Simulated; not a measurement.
# The beryllium atom (singlet): density functionals in 6-31G, part 2 of 2

Gaussian basis; 6-31G, all electrons in the functionals, frozen cores in the correlation of double hybrids and RPA.

### Step 11. r2SCAN0 (unrestricted)

The input, in.yaml:

```yaml
crystal:
  periodic: [false, false, false]
  atoms:
    - {symbol: Be, position_ang: [0.000000, 0.000000, 0.000000]}
basis:
  gaussian: {orbitals: 6-31G}
magnetization: {spin_polarized: true, initial_magnetization: 0}
hamiltonian: {xc: {name: r2SCAN0}}
```

Command:

```console
dft run in.yaml --threads 1 --pin off --events-out ev --progress --plain --max-ram 3916MiB
```

Standard output (excerpt; [...] marks lines left out):

```text
Functional definition: r2SCAN0
  name "r2SCAN0"
  cite "Bursch, Neugebauer, Ehlert & Grimme, J. Chem. Phys. 156, 134105 (2022) doi:10.1063/5.0086040"
  cite "Furness, Kaplan, Ning, Perdew & Sun, J. Phys. Chem. Lett. 11, 8208 (2020) doi:10.1021/acs.jpclett.0c02405"
  cite "Furness, Kaplan, Ning, Perdew & Sun, J. Phys. Chem. Lett. 11, 9248 (2020) doi:10.1021/acs.jpclett.0c03077"
  parent r2scan
[...]
36 factors; integrals over basis functions are off by at most 2.7e-4 eV
[...]
mean field -398.52245028 eV, -14.6454299196 hartree, gradient 9.8e-6 eV, S^2 0.000000; 2 other end points of the search recorded, 0 dependent functions left out
reference -398.52245647 eV, -14.6454301471 hartree; 2, 2 occupied and 7, 7 virtual orbitals, 36 factors
Total energy: -398.52245647 eV, -14.6454301471 hartree
```

It took 0.61 s on 1 thread of Intel Xeon, shared host.

From the report: ⟨S²⟩ of the determinant 0.000 (pure singlet: 0.00).

### Step 12. BHLYP (unrestricted)

in.yaml: that of step 11 with these lines changed.

```diff
@@ -7,2 +7,2 @@
 magnetization: {spin_polarized: true, initial_magnetization: 0}
-hamiltonian: {xc: {name: r2SCAN0}}
+hamiltonian: {xc: {name: BHLYP}}
```

The command is unchanged.

Standard output:

```text
Functional definition: BHLYP
  name "BHLYP"
  cite "Becke, J. Chem. Phys. 98, 1372 (1993) doi:10.1063/1.464304"
  cite "Becke, Phys. Rev. A 38, 3098 (1988) doi:10.1103/PhysRevA.38.3098"
  cite "Lee, Yang & Parr, Phys. Rev. B 37, 785 (1988) doi:10.1103/PhysRevB.37.785"
  parameter a = 0.5
  exchange = (1 - a)*b88_x + a*exact_x
  correlation = lyp_c
36 factors; integrals over basis functions are off by at most 2.7e-4 eV
mean field evaluation 1: about -398.8877 eV, gradient 7.2e-2 eV
mean field evaluation 2: about -398.8877 eV, gradient 7.0e-2 eV
mean field evaluation 4: about -398.8877 eV, gradient 2.2e-5 eV
mean field evaluation 8: about -397.8252 eV, gradient 3.5e0 eV
mean field -398.88768034 eV, -14.6588518768 hartree, gradient 9.0e-7 eV, S^2 0.000000; 1 other end points of the search recorded, 0 dependent functions left out
reference -398.88776848 eV, -14.6588551158 hartree; 2, 2 occupied and 7, 7 virtual orbitals, 36 factors
Total energy: -398.88776848 eV, -14.6588551158 hartree
```

Wall time 0.28 s (1 thread of Intel Xeon, shared host).

From the report: ⟨S²⟩ of the determinant 0.000 (pure singlet: 0.00).

### Step 13. CAM-B3LYP (unrestricted)

in.yaml: that of step 12 with these lines changed.

```diff
@@ -7,2 +7,2 @@
 magnetization: {spin_polarized: true, initial_magnetization: 0}
-hamiltonian: {xc: {name: BHLYP}}
+hamiltonian: {xc: {name: CAM-B3LYP}}
```

Same command.

Standard output (excerpt; [...] marks lines left out):

```text
Functional definition: CAM-B3LYP
  name "CAM-B3LYP"
  cite "Yanai, Tew & Handy, Chem. Phys. Lett. 393, 51 (2004) doi:10.1016/j.cplett.2004.06.011"
  cite "Iikura, Tsuneda, Yanai & Hirao, J. Chem. Phys. 115, 3540 (2001) doi:10.1063/1.1383587"
  cite "Becke, Phys. Rev. A 38, 3098 (1988) doi:10.1103/PhysRevA.38.3098"
  cite "Lee, Yang & Parr, Phys. Rev. B 37, 785 (1988) doi:10.1103/PhysRevB.37.785"
  cite "Vosko, Wilk & Nusair, Can. J. Phys. 58, 1200 (1980) doi:10.1139/p80-159"
[...]
  # Exact exchange under (alpha + beta erf(omega r))/r, Becke's under what is left of 1/r.
[...]
36 factors; integrals over basis functions are off by at most 2.7e-4 eV
20 factors; integrals over basis functions are off by at most 9.8e-5 eV
[...]
mean field -398.50858097 eV, -14.6449202317 hartree, gradient 1.2e-6 eV, S^2 0.000000; 1 other end points of the search recorded, 0 dependent functions left out
reference -398.50864430 eV, -14.6449225593 hartree; 2, 2 occupied and 7, 7 virtual orbitals, 36 factors
Total energy: -398.50864430 eV, -14.6449225593 hartree
```

Run time: 0.47 s. Hardware: 1 thread of Intel Xeon, shared host.

From the report: ⟨S²⟩ of the determinant 0.000 (pure singlet: 0.00).

### Step 14. wB97X-V (unrestricted)

in.yaml: that of step 13 with these lines changed.

```diff
@@ -7,2 +7,2 @@
 magnetization: {spin_polarized: true, initial_magnetization: 0}
-hamiltonian: {xc: {name: CAM-B3LYP}}
+hamiltonian: {xc: {name: wB97X-V}}
```

Same command.

Standard output (excerpt; [...] marks lines left out):

```text
Functional definition: wB97X-V
  name "wB97X-V"
  cite "Mardirossian & Head-Gordon, Phys. Chem. Chem. Phys. 16, 9904 (2014) doi:10.1039/C3CP54374A"
  cite "Becke, J. Chem. Phys. 107, 8554 (1997) doi:10.1063/1.475007"
  cite "Vydrov & Van Voorhis, J. Chem. Phys. 133, 244103 (2010) doi:10.1063/1.3521275"
[...]
      + integral(e_c_pw_opposite_spin*poly(b97_u_opposite, cos0, cos1)) + vv10(b, c)
36 factors; integrals over basis functions are off by at most 2.7e-4 eV
20 factors; integrals over basis functions are off by at most 5.2e-5 eV
[...]
mean field -398.87135036 eV, -14.6582517611 hartree, gradient 9.8e-6 eV, S^2 0.000000; 1 other end points of the search recorded, 0 dependent functions left out
reference -398.87134935 eV, -14.6582517239 hartree; 2, 2 occupied and 7, 7 virtual orbitals, 36 factors
Total energy: -398.87134935 eV, -14.6582517239 hartree
```

Run time: 0.44 s. Hardware: 1 thread of Intel Xeon, shared host.

From the report: ⟨S²⟩ of the determinant 0.000 (pure singlet: 0.00).

### Step 15. wB97M-V (unrestricted)

in.yaml: that of step 14 with these lines changed.

```diff
@@ -7,2 +7,3 @@
 magnetization: {spin_polarized: true, initial_magnetization: 0}
-hamiltonian: {xc: {name: wB97X-V}}
+hamiltonian: {xc: {name: wB97M-V}}
+output: {orbitals: {seedname: orbitals}}
```

Same command.

Standard output (excerpt; [...] marks lines left out):

```text
Functional definition: wB97M-V
  name "wB97M-V"
  cite "Mardirossian & Head-Gordon, J. Chem. Phys. 144, 214110 (2016) doi:10.1063/1.4952647"
  cite "Becke, J. Chem. Phys. 107, 8554 (1997) doi:10.1063/1.475007"
  cite "Vydrov & Van Voorhis, J. Chem. Phys. 133, 244103 (2010) doi:10.1063/1.3521275"
  # Of w^i u^j: cxij and so on, Table III.
[...]
  gx(w, u) = 1 - cx + cx01*u + cx10*w
  gss(w, u) = css00 + css04*u^4 + css10*w + css20*w^2 + css43*w^4*u^3
  gos(w, u) = cos00 + cos10*w + (cos20 + cos21*u)*w^2 + (cos60 + cos61*u)*w^6
[...]
      + integral(e_c_pw_mod_opposite_spin*gos(b97_w_opposite, b97_u_opposite)) + vv10(b, c)
36 factors; integrals over basis functions are off by at most 2.7e-4 eV
20 factors; integrals over basis functions are off by at most 5.2e-5 eV
[...]
mean field -398.80976038 eV, -14.6559883708 hartree, gradient 1.7e-6 eV, S^2 0.000000; 0 other end points of the search recorded, 0 dependent functions left out
reference -398.80978512 eV, -14.6559892801 hartree; 2, 2 occupied and 7, 7 virtual orbitals, 36 factors
Total energy: -398.80978512 eV, -14.6559892801 hartree
```

Wall time 0.55 s (1 thread of Intel Xeon, shared host).

From the report: ⟨S²⟩ of the determinant 0.000 (pure singlet: 0.00).

### Step 16. HSE06 (unrestricted)

in.yaml: that of step 15 with these lines changed.

```diff
@@ -7,3 +7,2 @@
 magnetization: {spin_polarized: true, initial_magnetization: 0}
-hamiltonian: {xc: {name: wB97M-V}}
-output: {orbitals: {seedname: orbitals}}
+hamiltonian: {xc: {name: HSE06}}
```

Same command.

Standard output (excerpt; [...] marks lines left out):

```text
Functional definition: HSE06
  name "HSE06"
  cite "Heyd, Scuseria & Ernzerhof, J. Chem. Phys. 118, 8207 (2003) doi:10.1063/1.1564060"
  cite "Krukau, Vydrov, Izmaylov & Scuseria, J. Chem. Phys. 125, 224106 (2006) doi:10.1063/1.2404663"
  cite "Heyd & Scuseria, J. Chem. Phys. 120, 7274 (2004) doi:10.1063/1.1668634"
  cite "Ernzerhof & Perdew, J. Chem. Phys. 109, 3313 (1998) doi:10.1063/1.476928"
  cite "Perdew, Burke & Ernzerhof, Phys. Rev. Lett. 77, 3865 (1996) doi:10.1103/PhysRevLett.77.3865"
  parent pbe
[...]
  # The whole range is PBE's own exchange, as in plane waves. The composition of these papers is wPBEh.
[...]
36 factors; integrals over basis functions are off by at most 2.7e-4 eV
11 factors; integrals over basis functions are off by at most 8.7e-5 eV
[...]
mean field -398.11073566 eV, -14.6302996865 hartree, gradient 5.6e-7 eV, S^2 0.000000; 1 other end points of the search recorded, 0 dependent functions left out
reference -398.11075440 eV, -14.6303003751 hartree; 2, 2 occupied and 7, 7 virtual orbitals, 36 factors
Total energy: -398.11075440 eV, -14.6303003751 hartree
```

Wall time 0.39 s (1 thread of Intel Xeon, shared host).

From the report: ⟨S²⟩ of the determinant 0.000 (pure singlet: 0.00).

### Step 17. B2PLYP (unrestricted)

in.yaml: that of step 16 with these lines changed.

```diff
@@ -7,2 +7,3 @@
 magnetization: {spin_polarized: true, initial_magnetization: 0}
-hamiltonian: {xc: {name: HSE06}}
+hamiltonian: {xc: {name: B2PLYP}}
+correlation: {electrons: outside_noble_gas}
```

The command is unchanged.

Standard output (excerpt; [...] marks lines left out):

```text
Functional definition: B2PLYP
  name "B2PLYP"
  cite "Grimme, J. Chem. Phys. 124, 034108 (2006) doi:10.1063/1.2148954"
  cite "Becke, Phys. Rev. A 38, 3098 (1988) doi:10.1103/PhysRevA.38.3098"
  cite "Lee, Yang & Parr, Phys. Rev. B 37, 785 (1988) doi:10.1103/PhysRevB.37.785"
[...]
36 factors; integrals over basis functions are off by at most 2.7e-4 eV
[...]
mean field -398.19003939 eV, -14.6332140448 hartree, gradient 6.9e-7 eV, S^2 0.000000; 2 other end points of the search recorded, 0 dependent functions left out
1 core orbitals not correlated: weight in the atoms' cores, before any rotation towards them, 1.000 or more for the frozen orbitals, at most 0.000 for the correlated occupied ones
reference -398.19012134 eV, -14.6332170563 hartree; 1, 1 occupied and 7, 7 virtual orbitals, 36 factors
second order -0.90872112 eV of doubles, -0.00000000 eV of singles
Total energy: -398.43547604 eV, -14.6422336754 hartree
```

Run time: 0.31 s. Hardware: 1 thread of Intel Xeon, shared host.

From the report: ⟨S²⟩ of the determinant 0.000 (pure singlet: 0.00).

### Step 18. PBE-QIDH (unrestricted)

in.yaml: that of step 17 with these lines changed.

```diff
@@ -7,3 +7,3 @@
 magnetization: {spin_polarized: true, initial_magnetization: 0}
-hamiltonian: {xc: {name: B2PLYP}}
+hamiltonian: {xc: {name: PBE-QIDH}}
 correlation: {electrons: outside_noble_gas}
```

Launched as before.

Standard output (excerpt; [...] marks lines left out):

```text
Functional definition: PBE-QIDH
  name "PBE-QIDH"
  cite "Brémond, Sancho-García, Pérez-Jiménez & Adamo, J. Chem. Phys. 141, 031101 (2014) doi:10.1063/1.4890314"
  cite "Perdew, Burke & Ernzerhof, Phys. Rev. Lett. 77, 3865 (1996) doi:10.1103/PhysRevLett.77.3865"
[...]
36 factors; integrals over basis functions are off by at most 2.7e-4 eV
[...]
mean field -397.71417131 eV, -14.6157262151 hartree, gradient 1.3e-6 eV, S^2 0.000000; 4 other end points of the search recorded, 0 dependent functions left out
1 core orbitals not correlated: weight in the atoms' cores, before any rotation towards them, 1.000 or more for the frozen orbitals, at most 0.000 for the correlated occupied ones
reference -397.71417699 eV, -14.6157264240 hartree; 1, 1 occupied and 7, 7 virtual orbitals, 36 factors
second order -0.78539074 eV of doubles, -0.00000000 eV of singles
Total energy: -397.97597390 eV, -14.6253472831 hartree
```

It took 0.34 s on 1 thread of Intel Xeon, shared host.

From the report: ⟨S²⟩ of the determinant 0.000 (pure singlet: 0.00).

### Step 19. RPA-PBE

The input, in.yaml:

```yaml
crystal:
  periodic: [false, false, false]
  atoms:
    - {symbol: Be, position_ang: [0.000000, 0.000000, 0.000000]}
basis:
  gaussian: {orbitals: 6-31G}
magnetization: {spin_polarized: true, initial_magnetization: 0}
hamiltonian: {xc: {name: PBE}}
correlation: {method: rpa, electrons: outside_noble_gas}
```

The command is unchanged.

Standard output:

```text
Functional definition: PBE
  name "PBE"
  cite "Perdew, Burke & Ernzerhof, Phys. Rev. Lett. 77, 3865 (1996) doi:10.1103/PhysRevLett.77.3865"
  parent pbe
  parameter kappa = 0.804
  parameter beta = 0.06672455060314922
  exchange = pbe_x(kappa = kappa, mu = beta*pi^2/3)
  correlation = pbe_c(beta = beta)
36 factors; integrals over basis functions are off by at most 2.7e-4 eV
mean field evaluation 1: about -397.9622 eV, gradient 3.2e-2 eV
mean field evaluation 2: about -397.9619 eV, gradient 3.8e-2 eV
mean field evaluation 4: about -397.9619 eV, gradient 3.0e-4 eV
mean field evaluation 8: about -396.9402 eV, gradient 3.5e0 eV
mean field evaluation 16: about -397.9619 eV, gradient 4.3e-7 eV
mean field -397.96194470 eV, -14.6248317193 hartree, gradient 4.3e-7 eV, S^2 0.000000; 2 other end points of the search recorded, 0 dependent functions left out
1 core orbitals not correlated: weight in the atoms' cores, before any rotation towards them, 1.000 or more for the frozen orbitals, at most 0.000 for the correlated occupied ones
reference -396.35778314 eV, -14.5658798694 hartree; 1, 1 occupied and 7, 7 virtual orbitals, 36 factors
Total energy: -398.27708312 eV, -14.6364128428 hartree
```

It took 0.22 s on 1 thread of Intel Xeon, shared host.

From the report: ⟨S²⟩ of the determinant 0.000 (pure singlet: 0.00).

### Step 20. Side by side

```csv
functional,energy (eV),⟨S²⟩,time
SPW92,-392.9194,0.000,0.13 s
PBE,-397.9620,0.000,0.22 s
BLYP,-398.8031,0.000,0.19 s
revPBE,-398.9009,0.000,0.23 s
r2SCAN,-398.4770,0.000,0.59 s
B97M-V,-399.5338,0.000,0.43 s
PBE0,-398.1545,0.000,0.26 s
B3LYP,-399.1383,0.000,0.26 s
r2SCANh,-398.4950,0.000,0.59 s
r2SCAN0,-398.5225,0.000,0.61 s
BHLYP,-398.8878,0.000,0.28 s
CAM-B3LYP,-398.5086,0.000,0.47 s
wB97X-V,-398.8713,0.000,0.44 s
wB97M-V,-398.8098,0.000,0.55 s
HSE06,-398.1108,0.000,0.39 s
B2PLYP,-398.4355,0.000,0.31 s
PBE-QIDH,-397.9760,0.000,0.34 s
RPA-PBE,-398.2771,0.000,0.22 s
```

Orbital levels of the runs that wrote orbitals: PBE HOMO -5.38, LUMO -1.67 eV; PBE0 HOMO -6.28, LUMO -0.80 eV; wB97M-V HOMO -8.07, LUMO 1.24 eV.

### Step 21. Summary of results

The summary covers parts 1 to 2.

| quantity | value |
| --- | --- |
| spread of total energies | 6.6 eV |
| quickest, slowest | SPW92 0.13 s, r2SCAN0 0.61 s |

In words: Total energies of different functionals can't be ranked; only differences within one functional count. These atomic energies are the zero for atomisation energies at the same level.
